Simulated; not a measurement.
# BSiHO (triplet): correlated methods under varied settings at a displaced geometry (v1)

What do other methods and options give for BSiHO (triplet) at this geometry, and how long do they take?

The runs use an electronic-structure code, Gaussian basis; the settings change from run to run.

23 further runs of the same task are left out: 8 that didn't finish, 15 set aside as unsound or not needed.

### Step 1. What is computed

The geometry is a PBE0/def2-TZVP stationary point (not a proven minimum) with its atoms shifted at random (size 0.040 Å).

4 atoms, charge 0, spin multiplicity 3.

Atoms are counted from 1 here; the program's logs count them from 0.

Bond lengths: B1–Si2 1.811 Å, B1–H4 1.153 Å, Si2–O3 1.558 Å. Angles: Si2–B1–H4 176.8°, B1–Si2–O3 176.8°.

### Step 2. BCCD on UHF/cc-pVDZ

in.yaml

```yaml
crystal:
  periodic: [false, false, false]
  atoms:
    - {symbol: B, position_ang: [0.002337, -0.001845, 1.006496]}
    - {symbol: Si, position_ang: [0.001504, -0.017987, -0.804257]}
    - {symbol: O, position_ang: [0.049468, 0.041323, -2.359970]}
    - {symbol: H, position_ang: [-0.053309, -0.021491, 2.157732]}
basis:
  gaussian: {orbitals: cc-pVDZ}
magnetization: {spin_polarized: true, initial_magnetization: 2}
correlation: {method: bccd, electrons: outside_noble_gas}
scf: {omitted_lower_state_checks: [cluster_reference]}
```

Launch:

```console
> dft run in.yaml --threads 1 --pin off --events-out ev --progress --plain --max-ram 2393MiB
```

The program printed, shortened:

```text
Functional definition: HF
  name "HF"
  cite "Fock, Z. Phys. 61, 126 (1930) doi:10.1007/BF01340294"
  parent pbe
[...]
489 factors; integrals over basis functions are off by at most 1.1e-3 eV
[...]
mean field -10583.84564638 eV, -388.9491535163 hartree, gradient 6.6e-6 eV, S^2 2.024773; 2 other end points of the search recorded, 0 dependent functions left out
7 core orbitals not correlated: weight in the atoms' cores, before any rotation towards them, 1.000 or more for the frozen orbitals, at most 0.000 for the correlated occupied ones
reference -10583.84564638 eV, -388.9491535163 hartree; 8, 6 occupied and 36, 38 virtual orbitals, 489 factors
second order -9.12225403 eV of doubles, -0.00000000 eV of singles
cycle   1  -8.97663652 eV  change    1.5e-1 eV  update   1.4e-1
[...]
cycle  14  -9.52496447 eV  change    4.1e-6 eV  update   6.8e-6
Total energy: -10593.37061085 eV, -389.2991895044 hartree
Checks for a lower state left out: cluster_reference
```

Run time: 1.7 s. Hardware: 1 thread of Arm Neoverse V2, shared host.

From the report: ⟨S²⟩ of the determinant 2.025 (pure triplet: 2.00); correlation -9.5250 eV; largest double amplitude 0.06.

### Step 3. MP2 on UHF/def2-SVP

in.yaml, as its differences from that of step 2:

```diff
@@ -8,5 +8,5 @@
 basis:
-  gaussian: {orbitals: cc-pVDZ}
+  gaussian: {orbitals: def2-SVP}
 magnetization: {spin_polarized: true, initial_magnetization: 2}
-correlation: {method: bccd, electrons: outside_noble_gas}
-scf: {omitted_lower_state_checks: [cluster_reference]}
+correlation: {method: mp2, electrons: outside_noble_gas}
+accuracy: high
```

Same command.

The program printed:

```text
Functional definition: HF
  name "HF"
  cite "Fock, Z. Phys. 61, 126 (1930) doi:10.1007/BF01340294"
  parent pbe
  exchange = exact_x
  correlation = 0
920 factors; integrals over basis functions are off by at most 3.9e-9 eV
mean field evaluation 1: about -10574.3525 eV, gradient 3.0e1 eV
mean field evaluation 2: about -10574.4163 eV, gradient 3.0e1 eV
mean field evaluation 4: about -10578.8638 eV, gradient 2.9e0 eV
mean field evaluation 8: about -10578.9649 eV, gradient 3.3e-1 eV
mean field evaluation 16: about -10578.9685 eV, gradient 4.8e-6 eV
mean field evaluation 32: about -10578.9672 eV, gradient 3.1e-1 eV
mean field -10578.96847753 eV, -388.7699208669 hartree, gradient 2.2e-8 eV, S^2 2.025284; 4 other end points of the search recorded, 0 dependent functions left out
7 core orbitals not correlated: weight in the atoms' cores, before any rotation towards them, 1.000 or more for the frozen orbitals, at most 0.000 for the correlated occupied ones
reference -10578.96847753 eV, -388.7699208669 hartree; 8, 6 occupied and 36, 38 virtual orbitals, 920 factors
second order -9.08876399 eV of doubles, -0.00000000 eV of singles
Total energy: -10588.05724152 eV, -389.1039267828 hartree
```

It took 0.84 s on 1 thread of Arm Neoverse V2, shared host.

From the report: ⟨S²⟩ of the determinant 2.025 (pure triplet: 2.00).

### Step 4. BCCD on ROHF/6-31G*

in.yaml, as its differences from that of step 3:

```diff
@@ -8,5 +8,4 @@
 basis:
-  gaussian: {orbitals: def2-SVP}
-magnetization: {spin_polarized: true, initial_magnetization: 2}
-correlation: {method: mp2, electrons: outside_noble_gas}
-accuracy: high
+  gaussian: {orbitals: "6-31G*"}
+magnetization: {spin_polarized: false, initial_magnetization: 2}
+correlation: {method: bccd, electrons: valence}
```

Launched as before.

The program printed, shortened:

```text
Functional definition: HF
  name "HF"
  cite "Fock, Z. Phys. 61, 126 (1930) doi:10.1007/BF01340294"
  parent pbe
[...]
463 factors; integrals over basis functions are off by at most 1.1e-3 eV
[...]
mean field -10583.04182683 eV, -388.9196136926 hartree, gradient 5.2e-6 eV, S^2 2.000000; 0 other end points of the search recorded, 0 dependent functions left out
[...]
7 core orbitals not correlated: weight in the atoms' cores, before any rotation towards them, 1.000 or more for the frozen orbitals, at most 0.000 for the correlated occupied ones
reference -10583.04182683 eV, -388.9196136926 hartree; 8, 6 occupied and 36, 38 virtual orbitals, 463 factors
second order -8.87649133 eV of doubles, -0.06202356 eV of singles
cycle   1  -8.72130221 eV  change    2.2e-1 eV  update   1.5e-1
[...]
cycle  14  -9.28034997 eV  change    1.0e-5 eV  update   6.0e-6
Total energy: -10592.32217680 eV, -389.2606602636 hartree
```

It took 2.4 s on 1 thread of Arm Neoverse V2, shared host.

From the report: correlation -9.2803 eV; largest double amplitude 0.06.

### Step 5. BCCD on UHF/cc-pVDZ

in.yaml, as its differences from that of step 4:

```diff
@@ -8,4 +8,5 @@
 basis:
-  gaussian: {orbitals: "6-31G*"}
-magnetization: {spin_polarized: false, initial_magnetization: 2}
-correlation: {method: bccd, electrons: valence}
+  gaussian: {orbitals: cc-pVDZ}
+magnetization: {spin_polarized: true, initial_magnetization: 2}
+correlation: {method: bccd, electrons: outside_noble_gas}
+output: {forces: true}
```

Same command.

The program printed, shortened:

```text
Functional definition: HF
  name "HF"
  cite "Fock, Z. Phys. 61, 126 (1930) doi:10.1007/BF01340294"
  parent pbe
[...]
489 factors; integrals over basis functions are off by at most 1.1e-3 eV
[...]
mean field -10583.84564638 eV, -388.9491535163 hartree, gradient 6.6e-6 eV, S^2 2.024773; 3 other end points of the search recorded, 0 dependent functions left out
determinant -10583.84564638 eV, -388.9491535163 hartree, with singles and doubles -10593.43767518 eV, -389.3016540731 hartree
determinant -10580.77148392 eV, -388.8361801296 hartree, with singles and doubles -10589.54813448 eV, -389.1587160887 hartree
7 core orbitals not correlated: weight in the atoms' cores, before any rotation towards them, 1.000 or more for the frozen orbitals, at most 0.000 for the correlated occupied ones
reference -10583.84564638 eV, -388.9491535163 hartree; 8, 6 occupied and 36, 38 virtual orbitals, 489 factors
second order -9.12225403 eV of doubles, -0.00000000 eV of singles
cycle   1  -9.49780390 eV  change    9.4e-2 eV  update   3.3e-2
[...]
cycle  14  -9.52497294 eV  change    3.1e-7 eV  update   6.0e-7
[...]
Total energy: -10593.37061932 eV, -389.2991898155 hartree
Atom 0 at     0.002337    -0.001845     1.006496 Å, force     0.081662     0.049806    -0.919618 eV/Å
Atom 1 at     0.001504    -0.017987    -0.804257 Å, force     0.018513     0.074556    -0.922690 eV/Å
Atom 2 at     0.049468     0.041323    -2.359970 Å, force    -0.028980    -0.068199     0.815552 eV/Å
Atom 3 at    -0.053309    -0.021491     2.157732 Å, force    -0.071196    -0.056164     1.026755 eV/Å
Dipole moment:    -0.021027    -0.029273     0.432238 e Å
```

Wall time 6.5 s (1 thread of Arm Neoverse V2, shared host).

From the report: ⟨S²⟩ of the determinant 2.025 (pure triplet: 2.00); correlation -9.5250 eV; largest double amplitude 0.06.

### Step 6. MP2 on ROHF/cc-pVDZ

in.yaml, as its differences from that of step 5:

```diff
@@ -9,4 +9,4 @@
   gaussian: {orbitals: cc-pVDZ}
-magnetization: {spin_polarized: true, initial_magnetization: 2}
-correlation: {method: bccd, electrons: outside_noble_gas}
+magnetization: {spin_polarized: false, initial_magnetization: 2}
+correlation: {method: mp2, electrons: valence}
 output: {forces: true}
```

The command is unchanged.

The program printed, shortened:

```text
Functional definition: HF
  name "HF"
  cite "Fock, Z. Phys. 61, 126 (1930) doi:10.1007/BF01340294"
  parent pbe
[...]
489 factors; integrals over basis functions are off by at most 1.1e-3 eV
[...]
mean field -10583.72409791 eV, -388.9446866922 hartree, gradient 2.3e-6 eV, S^2 2.000000; 0 other end points of the search recorded, 0 dependent functions left out
[...]
7 core orbitals not correlated: weight in the atoms' cores, before any rotation towards them, 1.000 or more for the frozen orbitals, at most 0.000 for the correlated occupied ones
reference -10583.72409791 eV, -388.9446866922 hartree; 8, 6 occupied and 36, 38 virtual orbitals, 489 factors
second order -9.18135795 eV of doubles, -0.05687529 eV of singles
[...]
Total energy: -10592.96233115 eV, -389.2841855019 hartree
Atom 0 at     0.002337    -0.001845     1.006496 Å, force     0.091273     0.059684    -0.755009 eV/Å
Atom 1 at     0.001504    -0.017987    -0.804257 Å, force    -0.012268     0.039827    -0.316819 eV/Å
Atom 2 at     0.049468     0.041323    -2.359970 Å, force    -0.005052    -0.039614     0.131005 eV/Å
Atom 3 at    -0.053309    -0.021491     2.157732 Å, force    -0.073953    -0.059897     0.940823 eV/Å
Dipole moment:    -0.018173    -0.026095     0.341916 e Å
```

Wall time 0.99 s (1 thread of Arm Neoverse V2, shared host).

### Step 7. CCSD(T) on UHF/6-31G

in.yaml, as its differences from that of step 6:

```diff
@@ -8,5 +8,4 @@
 basis:
-  gaussian: {orbitals: cc-pVDZ}
-magnetization: {spin_polarized: false, initial_magnetization: 2}
-correlation: {method: mp2, electrons: valence}
-output: {forces: true}
+  gaussian: {orbitals: 6-31G, fitting: {mean_field: def2-universal-jkfit}}
+magnetization: {spin_polarized: true, initial_magnetization: 2}
+correlation: {method: ccsd_t, electrons: outside_noble_gas, diis_vectors: 2}
```

The command is unchanged.

The program printed, shortened:

```text
Functional definition: HF
  name "HF"
  cite "Fock, Z. Phys. 61, 126 (1930) doi:10.1007/BF01340294"
  parent pbe
[...]
298 factors; integrals over basis functions are off by at most 3.1e-2 eV
[...]
mean field -10580.62735024 eV, -388.8308833147 hartree, gradient 6.3e-6 eV, S^2 2.045665; 4 other end points of the search recorded, 0 dependent functions left out
7 core orbitals not correlated: weight in the atoms' cores, before any rotation towards them, 1.000 or more for the frozen orbitals, at most 0.000 for the correlated occupied ones
reference -10580.62735024 eV, -388.8308833147 hartree; 8, 6 occupied and 18, 20 virtual orbitals, 298 factors
second order -6.39796906 eV of doubles, -0.00000000 eV of singles
cycle   1  -5.97525050 eV  change    4.2e-1 eV  update   1.6e-1
[...]
cycle  15  -6.56618065 eV  change    6.1e-6 eV  update   1.4e-5
perturbative correction -0.30766940 eV, -0.0113066417 hartree
Total energy: -10587.50120028 eV, -389.0834926444 hartree
```

It took 1.1 s on 1 thread of Arm Neoverse V2, shared host.

From the report: ⟨S²⟩ of the determinant 2.046 (pure triplet: 2.00); correlation -6.8739 eV; T1 0.031; largest double amplitude 0.08.

### Step 8. CCSD(T)/6-31G*

in.yaml, as its differences from that of step 7:

```diff
@@ -8,4 +8,5 @@
 basis:
-  gaussian: {orbitals: 6-31G, fitting: {mean_field: def2-universal-jkfit}}
+  gaussian: {orbitals: "6-31G*"}
 magnetization: {spin_polarized: true, initial_magnetization: 2}
-correlation: {method: ccsd_t, electrons: outside_noble_gas, diis_vectors: 2}
+hamiltonian: {xc: {name: PBE0}}
+correlation: {method: ccsd_t, electrons: valence}
```

The command is unchanged.

The program printed, shortened:

```text
Functional definition: PBE0
  name "PBE0"
  cite "Adamo & Barone, J. Chem. Phys. 110, 6158 (1999) doi:10.1063/1.478522"
  cite "Perdew, Burke & Ernzerhof, Phys. Rev. Lett. 77, 3865 (1996) doi:10.1103/PhysRevLett.77.3865"
  parent pbe
[...]
463 factors; integrals over basis functions are off by at most 1.1e-3 eV
[...]
mean field -10606.62223629 eV, -389.7861777569 hartree, gradient 1.1e-6 eV, S^2 2.010258; 0 other end points of the search recorded, 0 dependent functions left out
7 core orbitals not correlated: weight in the atoms' cores, before any rotation towards them, 1.000 or more for the frozen orbitals, at most 0.000 for the correlated occupied ones
reference -10582.64764414 eV, -388.9051277460 hartree; 8, 6 occupied and 36, 38 virtual orbitals, 463 factors
second order -9.59117998 eV of doubles, -0.36747196 eV of singles
cycle   1  -8.87868464 eV  change     1.1e0 eV  update   1.9e-1
[...]
cycle  12  -9.59307796 eV  change   -1.1e-5 eV  update   1.1e-5
perturbative correction -0.48076780 eV, -0.0176678907 hartree
Total energy: -10592.72148990 eV, -389.2753347494 hartree
```

It took 3.2 s on 1 thread of Arm Neoverse V2, shared host.

From the report: ⟨S²⟩ of the determinant 2.010 (pure triplet: 2.00); correlation -10.0738 eV; T1 0.010; largest double amplitude 0.06. The orbitals are Kohn-Sham ones, so correlation energy and T1 don't compare with those on Hartree-Fock orbitals.

### Step 9. CCSD(T) on UHF/6-31G*

in.yaml, as its differences from that of step 8:

```diff
@@ -10,3 +10,4 @@
 magnetization: {spin_polarized: true, initial_magnetization: 2}
-hamiltonian: {xc: {name: PBE0}}
 correlation: {method: ccsd_t, electrons: valence}
+accuracy: high
+scf: {lower_state_search: light}
```

Launched as before.

The program printed, shortened:

```text
Functional definition: HF
  name "HF"
  cite "Fock, Z. Phys. 61, 126 (1930) doi:10.1007/BF01340294"
  parent pbe
[...]
918 factors; integrals over basis functions are off by at most 3.6e-9 eV
[...]
mean field -10583.17511487 eV, -388.9245119378 hartree, gradient 4.0e-8 eV, S^2 2.026223; 5 other end points of the search recorded, 0 dependent functions left out
7 core orbitals not correlated: weight in the atoms' cores, before any rotation towards them, 1.000 or more for the frozen orbitals, at most 0.000 for the correlated occupied ones
reference -10583.17511487 eV, -388.9245119378 hartree; 8, 6 occupied and 36, 38 virtual orbitals, 918 factors
second order -8.81182878 eV of doubles, -0.00000000 eV of singles
cycle   1  -8.67459707 eV  change    1.4e-1 eV  update   1.4e-1
[...]
cycle  28  -9.21653089 eV  change  -6.8e-10 eV  update  8.4e-10
perturbative correction -0.39170019 eV, -0.0143947165 hartree
Total energy: -10592.78334595 eV, -389.2776079173 hartree
```

Run time: 7.5 s. Hardware: 1 thread of Arm Neoverse V2, shared host.

From the report: ⟨S²⟩ of the determinant 2.026 (pure triplet: 2.00); correlation -9.6082 eV; T1 0.029; largest double amplitude 0.07.

### Step 10. CCSDT(Q)/B/STO-3G

in.yaml, as its differences from that of step 9:

```diff
@@ -8,6 +8,7 @@
 basis:
-  gaussian: {orbitals: "6-31G*"}
+  gaussian: {orbitals: STO-3G}
 magnetization: {spin_polarized: true, initial_magnetization: 2}
-correlation: {method: ccsd_t, electrons: valence}
+hamiltonian: {xc: {name: PBE0}}
+correlation: {method: ccsdt_q_b, electrons: valence, diis_vectors: 4}
 accuracy: high
-scf: {lower_state_search: light}
+output: {forces: true}
```

Launched as before.

The program printed, shortened:

```text
Functional definition: PBE0
  name "PBE0"
  cite "Adamo & Barone, J. Chem. Phys. 110, 6158 (1999) doi:10.1063/1.478522"
  cite "Perdew, Burke & Ernzerhof, Phys. Rev. Lett. 77, 3865 (1996) doi:10.1103/PhysRevLett.77.3865"
  parent pbe
[...]
345 factors; integrals over basis functions are off by at most 1.9e-8 eV
[...]
mean field -10477.44526622 eV, -385.0390116660 hartree, gradient 3.9e-8 eV, S^2 2.034094; 0 other end points of the search recorded, 0 dependent functions left out
7 core orbitals not correlated: weight in the atoms' cores, before any rotation towards them, 0.999 or more for the frozen orbitals, at most 0.000 for the correlated occupied ones
reference -10453.59752420 eV, -384.1626233116 hartree; 8, 6 occupied and 5, 7 virtual orbitals, 345 factors
second order -5.07170795 eV of doubles, -0.33996795 eV of singles
cycle   1  -4.13212600 eV  change     1.2e0 eV  update   2.8e-1
[...]
cycle  46  -5.58982481 eV  change   -1.7e-9 eV  update   1.3e-9
perturbative correction -0.01181186 eV, -0.0004340779 hartree
[...]
Total energy: -10459.19916087 eV, -384.3684796623 hartree
Atom 0 at     0.002337    -0.001845     1.006496 Å, force     0.230747     0.176478    -2.574004 eV/Å
Atom 1 at     0.001504    -0.017987    -0.804257 Å, force    -0.208434    -0.159787     3.410650 eV/Å
Atom 2 at     0.049468     0.041323    -2.359970 Å, force     0.097235     0.086097    -1.277124 eV/Å
Atom 3 at    -0.053309    -0.021491     2.157732 Å, force    -0.119548    -0.102787     0.440478 eV/Å
Dipole moment:    -0.003265    -0.012856    -0.185098 e Å
```

It took 17 s on 1 thread of Arm Neoverse V2, shared host; peak memory 0.36 GiB.

From the report: ⟨S²⟩ of the determinant 2.034 (pure triplet: 2.00); correlation -5.6016 eV; T1 0.014; largest double amplitude 0.12. The orbitals are Kohn-Sham ones, so correlation energy and T1 don't compare with those on Hartree-Fock orbitals.

### Step 11. All runs side by side

```tsv
level	correlated	functions	energy (eV)	time
BCCD on UHF/cc-pVDZ	outside noble gas	51	-10593.3706	1.7 s
MP2 on UHF/def2-SVP	outside noble gas	51	-10588.0572	0.84 s
BCCD on ROHF/6-31G*	valence	51	-10592.3222	2.4 s
BCCD on UHF/cc-pVDZ	outside noble gas	51	-10593.3706	6.5 s
MP2 on ROHF/cc-pVDZ	valence	51	-10592.9623	0.99 s
CCSD(T) on UHF/6-31G	outside noble gas	33	-10587.5012	1.1 s
CCSD(T)/6-31G* (on PBE0 orbitals)	valence	51	-10592.7215	3.2 s
CCSD(T) on UHF/6-31G*	valence	51	-10592.7833	7.5 s
CCSDT(Q)/B/STO-3G (on PBE0 orbitals)	valence	20	-10459.1992	17 s
```

### Step 12. What came out

```
quantity                                       value
    runs                                           9
quickest                 MP2 on UHF/def2-SVP, 0.84 s
 slowest  CCSDT(Q)/B/STO-3G (on PBE0 orbitals), 17 s
```

Total energies in different bases, with other cores or another treatment of relativity can't be set against each other. CCSDT(Q)/B/STO-3G (on PBE0 orbitals) took 20 times as long as MP2 on UHF/def2-SVP; the jobs differ in more than the method.
